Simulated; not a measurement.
# CH2OS2: a spread of methods and bases

How do the results and run time of CH2OS2 respond when the settings are drawn wide?

The runs use an electronic-structure code, Gaussian basis; the settings change from run to run.

## 1. The geometry

The structure was relaxed beforehand with PBE0-D4 in a triple-zeta def2 set.

SMILES `O=CSS`, 6 atoms, charge 0, spin multiplicity 1.

Atoms are counted from 1 here; the program's logs count them from 0.

Bond lengths: O1–C2 1.190 Å, C2–S3 1.780 Å, C2–H5 1.108 Å, S3–S4 2.035 Å, S4–H6 1.346 Å. Angles: O1–C2–S3 127.1°, O1–C2–H5 124.1°, S3–C2–H5 108.8°, C2–S3–S4 103.4°, S3–S4–H6 97.6°.

## 2. CAM-B3LYP/ANO-RCC-VTZP

This run has multiplicity 3, a grid of angular degree 47, finite nuclei.

in.yaml reads:

```yaml
crystal:
  periodic: [false, false, false]
  atoms:
    - {symbol: O, position_ang: [0.734368, -0.687219, 1.252423]}
    - {symbol: C, position_ang: [0.962796, -0.575008, 0.089934]}
    - {symbol: S, position_ang: [0.076182, 0.424625, -1.086675]}
    - {symbol: S, position_ang: [-1.279436, 1.415385, 0.062551]}
    - {symbol: H, position_ang: [1.780546, -1.106620, -0.436225]}
    - {symbol: H, position_ang: [-2.232356, 0.464837, 0.071692]}
basis:
  gaussian: {orbitals: ANO-RCC-VTZP, final_grid: {core_spheres: 20, valence_spheres: 16, degree: 47}, nuclear_model: gaussian}
magnetization: {spin_polarized: true, initial_magnetization: 2}
hamiltonian: {xc: {name: CAM-B3LYP}}
output: {forces: true}
```

On the command line:

```sh
$ dft run in.yaml --threads 2 --pin off --events-out ev --progress --plain --max-ram 4352MiB
```

Standard output, shortened:

```text
Functional definition: CAM-B3LYP
  name "CAM-B3LYP"
  cite "Yanai, Tew & Handy, Chem. Phys. Lett. 393, 51 (2004) doi:10.1016/j.cplett.2004.06.011"
  cite "Iikura, Tsuneda, Yanai & Hirao, J. Chem. Phys. 115, 3540 (2001) doi:10.1063/1.1383587"
  cite "Becke, Phys. Rev. A 38, 3098 (1988) doi:10.1103/PhysRevA.38.3098"
  cite "Lee, Yang & Parr, Phys. Rev. B 37, 785 (1988) doi:10.1103/PhysRevB.37.785"
  cite "Vosko, Wilk & Nusair, Can. J. Phys. 58, 1200 (1980) doi:10.1139/p80-159"
[...]
  # Exact exchange under (alpha + beta erf(omega r))/r, Becke's under what is left of 1/r.
[...]
1225 factors; their error is unknown
314 factors; integrals over basis functions are off by at most 2.4e-5 eV
[...]
mean field -24846.16363949 eV, -913.0796724168 hartree, gradient 3.4e-5 eV, S^2 2.010828; 4 other end points of the search recorded, 0 dependent functions left out
[...]
reference -24846.16377516 eV, -913.0796774025 hartree; 25, 23 occupied and 131, 133 virtual orbitals, 1225 factors
Total energy: -24846.16377516 eV, -913.0796774025 hartree
Relativity: scalar
Atom 0 at     0.734368    -0.687219     1.252423 Å, force    -1.362577    -0.619384     6.265657 eV/Å
Atom 1 at     0.962796    -0.575008     0.089934 Å, force     2.354463    -0.134105    -6.595279 eV/Å
Atom 2 at     0.076182     0.424625    -1.086675 Å, force    -0.567299     0.358533     0.085092 eV/Å
Atom 3 at    -1.279436     1.415385     0.062551 Å, force    -0.066208     0.108505    -0.225633 eV/Å
Atom 4 at     1.780546    -1.106620    -0.436225 Å, force    -0.318640     0.228524     0.437767 eV/Å
Atom 5 at    -2.232356     0.464837     0.071692 Å, force    -0.039738     0.057927     0.032395 eV/Å
Dipole moment:    -0.059420    -0.113610    -0.199082 e Å
```

It took 26 s on 2 threads of Arm Neoverse V2, shared host; peak memory 0.67 GiB.

Largest force 7.004 eV/Å, dipole 1.14 D, ⟨S²⟩ 2.011.

## 3. RPBE/aug-cc-pVDZ

Options: unrestricted orbitals.

Changes to in.yaml since step 2:

```diff
@@ -10,5 +10,5 @@
 basis:
-  gaussian: {orbitals: ANO-RCC-VTZP, final_grid: {core_spheres: 20, valence_spheres: 16, degree: 47}, nuclear_model: gaussian}
-magnetization: {spin_polarized: true, initial_magnetization: 2}
-hamiltonian: {xc: {name: CAM-B3LYP}}
+  gaussian: {orbitals: aug-cc-pVDZ}
+magnetization: {spin_polarized: true, initial_magnetization: 0}
+hamiltonian: {xc: {name: RPBE}}
 output: {forces: true}
```

Same command.

Standard output, shortened:

```text
Functional definition: RPBE
  name "RPBE"
  cite "Hammer, Hansen & Nørskov, Phys. Rev. B 59, 7413 (1999) doi:10.1103/PhysRevB.59.7413"
  cite "Perdew, Burke & Ernzerhof, Phys. Rev. Lett. 77, 3865 (1996) doi:10.1103/PhysRevLett.77.3865"
[...]
1197 factors; their error is unknown
[...]
mean field -24786.01984781 eV, -910.8694288395 hartree, gradient 1.9e-5 eV, S^2 0.000000; 0 other end points of the search recorded, 0 dependent functions left out
[...]
reference -24786.01991579 eV, -910.8694313374 hartree; 24, 24 occupied and 94, 94 virtual orbitals, 1197 factors
Total energy: -24786.01991579 eV, -910.8694313374 hartree
Atom 0 at     0.734368    -0.687219     1.252423 Å, force    -0.391765    -0.270191     2.285130 eV/Å
Atom 1 at     0.962796    -0.575008     0.089934 Å, force     0.536126    -0.079272    -1.340280 eV/Å
Atom 2 at     0.076182     0.424625    -1.086675 Å, force     0.314583    -0.032093    -1.266607 eV/Å
Atom 3 at    -1.279436     1.415385     0.062551 Å, force    -0.356869     1.070641     0.595003 eV/Å
Atom 4 at     1.780546    -1.106620    -0.436225 Å, force     0.381959    -0.236621    -0.286043 eV/Å
Atom 5 at    -2.232356     0.464837     0.071692 Å, force    -0.484033    -0.452465     0.012798 eV/Å
Dipole moment:    -0.059255    -0.090763    -0.290573 e Å
```

Run time: 3.7 s. Hardware: 2 threads of Arm Neoverse V2, shared host.

Largest force 2.334 eV/Å, dipole 1.49 D, ⟨S²⟩ 0.000.

## 4. RPBE/cc-pVTZ-DK

This run has unrestricted orbitals, density fitting with cc-pVTZ-jkfit, finite nuclei, a point charge of -1.00 e beside it, D3(BJ) with three-body dispersion.

Changes to in.yaml since step 3:

```diff
@@ -10,5 +10,5 @@
 basis:
-  gaussian: {orbitals: aug-cc-pVDZ}
+  gaussian: {orbitals: cc-pVTZ-DK, fitting: {mean_field: cc-pVTZ-jkfit}, nuclear_model: gaussian, point_charges: [{charge: -1.00, position_ang: [5.891, 0.399, 0.881]}]}
 magnetization: {spin_polarized: true, initial_magnetization: 0}
-hamiltonian: {xc: {name: RPBE}}
+hamiltonian: {xc: {name: RPBE}, dispersion: d3bjatm}
 output: {forces: true}
```

The command is unchanged.

Standard output, shortened:

```text
Functional definition: RPBE
  name "RPBE"
  cite "Hammer, Hansen & Nørskov, Phys. Rev. B 59, 7413 (1999) doi:10.1103/PhysRevB.59.7413"
  cite "Perdew, Burke & Ernzerhof, Phys. Rev. Lett. 77, 3865 (1996) doi:10.1103/PhysRevLett.77.3865"
[...]
460 factors; integrals over basis functions are off by at most 7.1e-1 eV
[...]
mean field -24848.86883160 eV, -913.1790863930 hartree, gradient 4.2e-5 eV, S^2 0.000000; 0 other end points of the search recorded, 0 dependent functions left out
[...]
reference -24848.86886225 eV, -913.1790875195 hartree; 24, 24 occupied and 132, 132 virtual orbitals, 460 factors
Total energy: -24849.83041052 eV, -913.2144237664 hartree
Relativity: scalar
Atom 0 at     0.734368    -0.687219     1.252423 Å, force    -0.447992    -0.098428     1.350871 eV/Å
Atom 1 at     0.962796    -0.575008     0.089934 Å, force     0.672420    -0.270227    -0.642883 eV/Å
Atom 2 at     0.076182     0.424625    -1.086675 Å, force     0.057333     0.137872    -0.871577 eV/Å
Atom 3 at    -1.279436     1.415385     0.062551 Å, force    -0.137291     0.510167     0.338270 eV/Å
Atom 4 at     1.780546    -1.106620    -0.436225 Å, force     0.148890    -0.003417    -0.143928 eV/Å
Atom 5 at    -2.232356     0.464837     0.071692 Å, force    -0.252571    -0.253502     0.015625 eV/Å
Dipole moment:     0.146607    -0.158113    -0.249435 e Å
```

It took 2.8 s on 2 threads of Arm Neoverse V2, shared host.

Largest force 1.427 eV/Å, dipole 1.58 D, ⟨S²⟩ 0.000.

## 5. B3LYP/cc-pVTZ-DK

Options: D3(BJ) with three-body dispersion.

Changes to in.yaml since step 4:

```diff
@@ -10,5 +10,3 @@
 basis:
-  gaussian: {orbitals: cc-pVTZ-DK, fitting: {mean_field: cc-pVTZ-jkfit}, nuclear_model: gaussian, point_charges: [{charge: -1.00, position_ang: [5.891, 0.399, 0.881]}]}
-magnetization: {spin_polarized: true, initial_magnetization: 0}
-hamiltonian: {xc: {name: RPBE}, dispersion: d3bjatm}
-output: {forces: true}
+  gaussian: {orbitals: cc-pVTZ-DK}
+hamiltonian: {xc: {name: B3LYP}, dispersion: d3bjatm}
```

Same command.

Standard output, shortened:

```text
Functional definition: B3LYP
  name "B3LYP"
  cite "Stephens, Devlin, Chabalowski & Frisch, J. Phys. Chem. 98, 11623 (1994) doi:10.1021/j100096a001"
  cite "Becke, Phys. Rev. A 38, 3098 (1988) doi:10.1103/PhysRevA.38.3098"
  cite "Lee, Yang & Parr, Phys. Rev. B 37, 785 (1988) doi:10.1103/PhysRevB.37.785"
  cite "Vosko, Wilk & Nusair, Can. J. Phys. 58, 1200 (1980) doi:10.1139/p80-159"
[...]
1024 factors; their error is unknown
[...]
mean field -24851.36592299 eV, -913.2708528089 hartree, gradient 8.2e-5 eV, S^2 0.000000; 0 other end points of the search recorded, 0 dependent functions left out
reference -24851.36614122 eV, -913.2708608290 hartree; 24, 24 occupied and 132, 132 virtual orbitals, 1024 factors
Total energy: -24851.63935841 eV, -913.2809013756 hartree
Relativity: scalar
```

It took 2.1 s on 2 threads of Arm Neoverse V2, shared host; peak memory 0.31 GiB.

## 6. wB97M-V/ANO-RCC-VTZP

Set apart from the defaults: charge +1, multiplicity 2, restricted open-shell orbitals, atoms shaken by 0.15 Å, relativity set to scalar.

in.yaml reads:

```yaml
crystal:
  periodic: [false, false, false]
  atoms:
    - {symbol: O, position_ang: [0.880536, -0.641631, 1.035211]}
    - {symbol: C, position_ang: [0.924429, -0.654914, 0.216418]}
    - {symbol: S, position_ang: [0.034933, 0.310431, -0.966082]}
    - {symbol: S, position_ang: [-1.384525, 1.290349, 0.046039]}
    - {symbol: H, position_ang: [1.766028, -1.228234, -0.389805]}
    - {symbol: H, position_ang: [-1.991565, 0.396406, 0.093947]}
basis:
  gaussian: {orbitals: ANO-RCC-VTZP}
total_charge: 1
magnetization: {spin_polarized: false, initial_magnetization: 1}
hamiltonian: {xc: {name: wB97M-V}, pseudopotentials: {relativity: scalar}}
output: {forces: true}
```

The command is unchanged.

Standard output, shortened:

```text
Functional definition: wB97M-V
  name "wB97M-V"
  cite "Mardirossian & Head-Gordon, J. Chem. Phys. 144, 214110 (2016) doi:10.1063/1.4952647"
  cite "Becke, J. Chem. Phys. 107, 8554 (1997) doi:10.1063/1.475007"
  cite "Vydrov & Van Voorhis, J. Chem. Phys. 133, 244103 (2010) doi:10.1063/1.3521275"
  # Of w^i u^j: cxij and so on, Table III.
[...]
  gx(w, u) = 1 - cx + cx01*u + cx10*w
  gss(w, u) = css00 + css04*u^4 + css10*w + css20*w^2 + css43*w^4*u^3
  gos(w, u) = cos00 + cos10*w + (cos20 + cos21*u)*w^2 + (cos60 + cos61*u)*w^6
[...]
      + integral(e_c_pw_mod_opposite_spin*gos(b97_w_opposite, b97_u_opposite)) + vv10(b, c)
1225 factors; their error is unknown
268 factors; integrals over basis functions are off by at most 1.4e-5 eV
[...]
mean field -24822.18447786 eV, -912.1984544804 hartree, gradient 3.6e-5 eV, S^2 0.750000; 2 other end points of the search recorded, 0 dependent functions left out
[...]
reference -24822.18454238 eV, -912.1984568516 hartree; 24, 23 occupied and 132, 133 virtual orbitals, 1225 factors
Total energy: -24822.18454238 eV, -912.1984568516 hartree
Relativity: scalar
Atom 0 at     0.880536    -0.641631     1.035211 Å, force    -7.603082     2.093141   124.849932 eV/Å
Atom 1 at     0.924429    -0.654914     0.216418 Å, force    10.894414    -5.224740  -120.038285 eV/Å
Atom 2 at     0.034933     0.310431    -0.966082 Å, force    -2.530858     2.905587    -3.845797 eV/Å
Atom 3 at    -1.384525     1.290349     0.046039 Å, force     8.260338    11.319512    -0.988649 eV/Å
Atom 4 at     1.766028    -1.228234    -0.389805 Å, force    -0.665780     0.422163    -0.896901 eV/Å
Atom 5 at    -1.991565     0.396406     0.093947 Å, force    -8.355032   -11.515664     0.919700 eV/Å
Dipole moment:     0.137233    -0.366901     0.058916 e Å
```

It took 58 s on 2 threads of Arm Neoverse V2, shared host; peak memory 0.91 GiB.

Largest force 125.099 eV/Å.

## 7. r2SCAN50/def2-TZVP

This run has atoms shaken by 0.03 Å.

in.yaml reads:

```yaml
crystal:
  periodic: [false, false, false]
  atoms:
    - {symbol: O, position_ang: [0.715522, -0.730836, 1.255198]}
    - {symbol: C, position_ang: [0.976610, -0.532729, 0.053143]}
    - {symbol: S, position_ang: [0.110720, 0.377971, -1.064213]}
    - {symbol: S, position_ang: [-1.293777, 1.391369, 0.013464]}
    - {symbol: H, position_ang: [1.789664, -1.113768, -0.385342]}
    - {symbol: H, position_ang: [-2.257450, 0.474744, 0.067341]}
basis:
  gaussian: {orbitals: def2-TZVP}
hamiltonian: {xc: {name: r2SCAN50}}
```

The command is unchanged.

Standard output, shortened:

```text
Functional definition: r2SCAN50
  name "r2SCAN50"
  cite "Bursch, Neugebauer, Ehlert & Grimme, J. Chem. Phys. 156, 134105 (2022) doi:10.1063/5.0086040"
  cite "Furness, Kaplan, Ning, Perdew & Sun, J. Phys. Chem. Lett. 11, 8208 (2020) doi:10.1021/acs.jpclett.0c02405"
  cite "Furness, Kaplan, Ning, Perdew & Sun, J. Phys. Chem. Lett. 11, 9248 (2020) doi:10.1021/acs.jpclett.0c03077"
  parent r2scan
[...]
1074 factors; their error is unknown
[...]
mean field -24784.24538126 eV, -910.8042183963 hartree, gradient 4.0e-5 eV, S^2 0.000000; 0 other end points of the search recorded, 0 dependent functions left out
reference -24784.24538651 eV, -910.8042185894 hartree; 24, 24 occupied and 124, 124 virtual orbitals, 1074 factors
Total energy: -24784.24538651 eV, -910.8042185894 hartree
```

Wall time 3.2 s (2 threads of Arm Neoverse V2, shared host); peak memory 0.31 GiB.

## 8. PBE-QIDH/def2-TZVP

Set apart from the defaults: atoms shaken by 0.03 Å, high accuracy.

in.yaml reads:

```yaml
crystal:
  periodic: [false, false, false]
  atoms:
    - {symbol: O, position_ang: [0.790409, -0.679431, 1.271070]}
    - {symbol: C, position_ang: [1.007886, -0.603830, 0.106463]}
    - {symbol: S, position_ang: [0.063557, 0.435123, -1.076713]}
    - {symbol: S, position_ang: [-1.255729, 1.400809, 0.082404]}
    - {symbol: H, position_ang: [1.816132, -1.124154, -0.433168]}
    - {symbol: H, position_ang: [-2.249728, 0.446448, 0.077180]}
basis:
  gaussian: {orbitals: def2-TZVP}
hamiltonian: {xc: {name: PBE-QIDH}}
accuracy: high
output: {forces: true}
```

The command is unchanged.

Standard output, shortened:

```text
Functional definition: PBE-QIDH
  name "PBE-QIDH"
  cite "Brémond, Sancho-García, Pérez-Jiménez & Adamo, J. Chem. Phys. 141, 031101 (2014) doi:10.1063/1.4890314"
  cite "Perdew, Burke & Ernzerhof, Phys. Rev. Lett. 77, 3865 (1996) doi:10.1103/PhysRevLett.77.3865"
[...]
2560 factors; integrals over basis functions are off by at most 3.9e-9 eV
[...]
mean field -24765.23171640 eV, -910.1054791007 hartree, gradient 5.9e-8 eV, S^2 0.000000; 0 other end points of the search recorded, 0 dependent functions left out
12 core orbitals not correlated: weight in the atoms' cores, before any rotation towards them, 1.000 or more for the frozen orbitals, at most 0.000 for the correlated occupied ones
reference -24765.23171730 eV, -910.1054791340 hartree; 12, 12 occupied and 124, 124 virtual orbitals, 2560 factors
second order -22.52501366 eV of doubles, -0.00000000 eV of singles
[...]
Total energy: -24772.74005519 eV, -910.3814054620 hartree
Atom 0 at     0.790409    -0.679431     1.271070 Å, force     0.091069    -0.120652    -0.215866 eV/Å
Atom 1 at     1.007886    -0.603830     0.106463 Å, force    -0.565762     0.756874    -0.331884 eV/Å
Atom 2 at     0.063557     0.435123    -1.076713 Å, force     0.728924    -0.714632     0.217827 eV/Å
Atom 3 at    -1.255729     1.400809     0.082404 Å, force    -0.873490    -0.585685     0.241174 eV/Å
Atom 4 at     1.816132    -1.124154    -0.433168 Å, force    -0.070571    -0.025297     0.067956 eV/Å
Atom 5 at    -2.249728     0.446448     0.077180 Å, force     0.689830     0.689392     0.020793 eV/Å
Dipole moment:    -0.035609    -0.153294    -0.287407 e Å
```

It took 27 s on 2 threads of Arm Neoverse V2, shared host; peak memory 0.68 GiB.

Largest force 1.079 eV/Å, dipole 1.57 D.

## 9. r2SCANh/def2-TZVPP

Set apart from the defaults: multiplicity 3, atoms shaken by 0.08 Å, D3(BJ) dispersion.

in.yaml reads:

```yaml
crystal:
  periodic: [false, false, false]
  atoms:
    - {symbol: O, position_ang: [0.778265, -0.881917, 1.167915]}
    - {symbol: C, position_ang: [1.002872, -0.460961, 0.035931]}
    - {symbol: S, position_ang: [0.035811, 0.502922, -1.075656]}
    - {symbol: S, position_ang: [-1.180586, 1.365528, 0.043738]}
    - {symbol: H, position_ang: [1.851247, -1.107649, -0.541902]}
    - {symbol: H, position_ang: [-2.205357, 0.452696, 0.006644]}
basis:
  gaussian: {orbitals: def2-TZVPP}
magnetization: {spin_polarized: true, initial_magnetization: 2}
hamiltonian: {xc: {name: r2SCANh}, dispersion: d3bj}
```

Same command.

Standard output, shortened:

```text
Warning: the engine holds no damping parameters fitted to this dispersion correction and functional, so the run takes those fitted to r2scanh beside the three-body term, which d3bj leaves out (hamiltonian.dispersion, under Limitations)
Functional definition: r2SCANh
  name "r2SCANh"
  cite "Bursch, Neugebauer, Ehlert & Grimme, J. Chem. Phys. 156, 134105 (2022) doi:10.1063/5.0086040"
  cite "Furness, Kaplan, Ning, Perdew & Sun, J. Phys. Chem. Lett. 11, 8208 (2020) doi:10.1021/acs.jpclett.0c02405"
  cite "Furness, Kaplan, Ning, Perdew & Sun, J. Phys. Chem. Lett. 11, 9248 (2020) doi:10.1021/acs.jpclett.0c03077"
  parent r2scan
[...]
1017 factors; their error is unknown
[...]
mean field -24781.76538061 eV, -910.7130800537 hartree, gradient 5.8e-5 eV, S^2 2.013519; 3 other end points of the search recorded, 0 dependent functions left out
reference -24781.76539027 eV, -910.7130804086 hartree; 25, 23 occupied and 149, 151 virtual orbitals, 1017 factors
Total energy: -24781.80707923 eV, -910.7146124494 hartree
```

It took 13 s on 2 threads of Arm Neoverse V2, shared host; peak memory 0.51 GiB.

⟨S²⟩ 2.014.

## 10. PBE0-DH/aug-cc-pVTZ

Options: the search for lower states set to off.

in.yaml reads:

```yaml
crystal:
  periodic: [false, false, false]
  atoms:
    - {symbol: O, position_ang: [0.734368, -0.687219, 1.252423]}
    - {symbol: C, position_ang: [0.962796, -0.575008, 0.089934]}
    - {symbol: S, position_ang: [0.076182, 0.424625, -1.086675]}
    - {symbol: S, position_ang: [-1.279436, 1.415385, 0.062551]}
    - {symbol: H, position_ang: [1.780546, -1.106620, -0.436225]}
    - {symbol: H, position_ang: [-2.232356, 0.464837, 0.071692]}
basis:
  gaussian: {orbitals: aug-cc-pVTZ}
hamiltonian: {xc: {name: PBE0-DH}}
scf: {lower_state_search: off}
output: {forces: true}
```

The command is unchanged.

Standard output, shortened:

```text
Functional definition: PBE0-DH
  name "PBE0-DH"
  cite "Brémond & Adamo, J. Chem. Phys. 135, 024106 (2011) doi:10.1063/1.3604569"
  cite "Perdew, Burke & Ernzerhof, Phys. Rev. Lett. 77, 3865 (1996) doi:10.1103/PhysRevLett.77.3865"
[...]
1381 factors; integrals over basis functions are off by at most 1.0e-3 eV
[...]
mean field -24774.10771196 eV, -910.4316659213 hartree, gradient 2.9e-6 eV, S^2 0.000000; 0 other end points of the search recorded, 0 dependent functions left out
12 core orbitals not correlated: weight in the atoms' cores, before any rotation towards them, 1.000 or more for the frozen orbitals, at most 0.000 for the correlated occupied ones
reference -24774.10774054 eV, -910.4316669716 hartree; 12, 12 occupied and 214, 214 virtual orbitals, 1381 factors
second order -25.59486584 eV of doubles, -0.00000000 eV of singles
[...]
Total energy: -24777.30709877 eV, -910.5492412180 hartree
Atom 0 at     0.734368    -0.687219     1.252423 Å, force     0.024364     0.033753    -0.210070 eV/Å
Atom 1 at     0.962796    -0.575008     0.089934 Å, force     0.080721    -0.081090     0.055199 eV/Å
Atom 2 at     0.076182     0.424625    -1.086675 Å, force     0.064374    -0.066516     0.001485 eV/Å
Atom 3 at    -1.279436     1.415385     0.062551 Å, force    -0.114415    -0.051960     0.053250 eV/Å
Atom 4 at     1.780546    -1.106620    -0.436225 Å, force    -0.138997     0.088989     0.104661 eV/Å
Atom 5 at    -2.232356     0.464837     0.071692 Å, force     0.083952     0.076825    -0.004525 eV/Å
Dipole moment:    -0.049154    -0.100427    -0.322437 e Å
Checks for a lower state left out: starts, cluster_reference, orbital_swaps, neighbouring_geometries, increment
```

Wall time 22 s (2 threads of Arm Neoverse V2, shared host); peak memory 0.8 GiB.

Largest force 0.214 eV/Å, dipole 1.64 D.

## 11. All runs side by side

```csv
level,charge,multiplicity,geometry,functions,energy (eV),time
CAM-B3LYP/ANO-RCC-VTZP,0,3,relaxed,156,-24846.164,26 s
RPBE/aug-cc-pVDZ,0,1,relaxed,118,-24786.020,3.7 s
RPBE/cc-pVTZ-DK,0,1,"relaxed, point charge",156,-24849.830,2.8 s
B3LYP/cc-pVTZ-DK,0,1,relaxed,156,-24851.639,2.1 s
wB97M-V/ANO-RCC-VTZP,1,2,shaken,156,-24822.185,58 s
r2SCAN50/def2-TZVP,0,1,shaken,148,-24784.245,3.2 s
PBE-QIDH/def2-TZVP,0,1,shaken,148,-24772.740,27 s
r2SCANh/def2-TZVPP,0,3,shaken,174,-24781.807,13 s
PBE0-DH/aug-cc-pVTZ,0,1,relaxed,238,-24777.307,22 s
```

## 12. What came out

| quantity | value |
| --- | --- |
| runs | 9 |
| quickest | B3LYP/cc-pVTZ-DK, 2.1 s |
| slowest | wB97M-V/ANO-RCC-VTZP, 58 s |
| spread of total energies, same state and geometry | 74.3 eV |
| dipole, same state and geometry | 1.49 to 1.64 D |

What this shows: Run time spans a factor of 27, from B3LYP/cc-pVTZ-DK to wB97M-V/ANO-RCC-VTZP. The jobs differ in tasks and options as well as level. The totals spread over 74 eV; they can't be compared across methods or bases. Some of these runs are scalar-relativistic and others not, which shifts the totals of all-electron atoms past neon by eV; core potentials, where a basis has them, take the core out of the total altogether. At the PBE0-D4/def2-TZVP geometry and in the same state, runs without warnings or point charges leave forces up to 2.33 eV/Å (RPBE/aug-cc-pVDZ).
